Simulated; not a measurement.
1T (CdI2-type) HfSe₂ was calculated with PBE0-D3(BJ) (PAW).

Settings: plane-wave cutoff 460 eV, 9×9×4 k mesh (along the axes of the cell as run), Fermi–Dirac smearing 0.01 eV, scalar-relativistic PAW data made under PBE.

Computed at the level's own relaxed cell.

Question: Estimate the equilibrium lattice constant a, lattice parameter c, band gap and smallest direct gap on the k points sampled that the calculation returns.

Answer: 
* **equilibrium lattice constant a**: 3.716 Å
* **lattice parameter c**: 6.032 Å
* **band gap**: 1.54 eV
* **smallest direct gap on the k points sampled**: 2.77 eV

Measured, for comparison: lattice constant a 3.748 Å (temperature not stated, no zero-point or thermal correction; as tabulated in Björkman (2014), arXiv:1406.2436); lattice parameter c 6.153 Å (temperature not stated, zero-point anharmonic expansion removed (computed with revB86b-DF2); no thermal correction; as tabulated in Björkman (2014), arXiv:1406.2436). Computed (rounded) less measured: lattice constant a -0.9 %, lattice parameter c -2.0 %. A static lattice is as a rule a little smaller and stiffer than an uncorrected measurement, which narrows the difference in the lattice constant a and would widen misses of the other sign.

Spin–orbit coupling is not included.

The computed numbers hold no vibrational or temperature effects.

It cost about 90 core-minutes (a rough figure) of CPU time.

The program is a code for electronic structure.
